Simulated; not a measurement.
CuAu (L1₀ or tetragonal B2, P4/mmm), LDA (plane waves, PAW), all energies at zero smearing, with the estimated change up to a 700 eV cutoff added, with one set of potentials and settings (totals compare only within such a set). Cell of 2 atoms (1 Cu, 1 Au): -19422.219 eV.

```
element             reference phase  E (eV/atom)
-------  --------------------------  -----------
Cu       Fm-3m, 1 atoms in the cell   -6555.7252
Au       Fm-3m, 1 atoms in the cell  -12866.3883
```

Formation energy per atom, worked out: (-19422.219 − 1×(-6555.7252) − 1×(-12866.3883))/2 = -0.053 eV/atom (-5 kJ per mol of atoms), at 0 K, without zero-point energy or fitted corrections.

Measured, for comparison: ΔH_f (eV/atom) -0.09 [room temperature; 320 K; as given in Niraj K. Nepal, Santosh Adhikari, Jefferson E. Bates et al., Physical review. B. (2019), arXiv:1905.09348] against -0.05. The calculation is for a static lattice.

The cell was relaxed with LDA under the symmetry of its start; of distortions, only those at the zone centre were tested. No spin polarisation was allowed. The references are the lowest solids computed at this level, not always the standard phases. Scalar-relativistic: spin–orbit coupling is off unless named, which matters more the heavier the elements.

Potentials: the earlier of the program's two PAW sets. The files were generated under PBE; for other functionals the program regenerates the frozen cores, and for LDA and PBEsol the local potential too.
